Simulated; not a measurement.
Results of r²SCAN+rVV10 (plane waves, PAW) for cuprite Ag2O.

Settings: plane-wave cutoff 560 eV, 8×8×8 k mesh, Fermi–Dirac smearing 0.01 eV, no spin polarisation, scalar-relativistic PAW data made under PBE.

Cell (relaxed at this level):

Space group Pn-3m, origin choice 1 (No. 224); a = b = c = 4.729 Å, α = β = γ = 90.00°

```tsv
atom	site	symmetry	x	y	z
Ag	4b	.-3m	0.2500	0.2500	0.2500
O	2a	-43m	0.0000	0.0000	0.0000
```

Question: What does this level give for the bulk modulus, band gap and pressure derivative B′ of the bulk modulus?

Answer: 
* **bulk modulus**: 88.3 GPa
* **band gap**: 0.24 eV
* **pressure derivative B′ of the bulk modulus**: 5.1

Measured, for comparison: band gap 1.2 eV (temperature not stated, not corrected to a static lattice, photoconductivity; as tabulated in He and Franchini (2017), arXiv:1706.08159).

Spin–orbit coupling is not included.

Static lattice: no zero-point or thermal effects.

The program is an electronic-structure code.
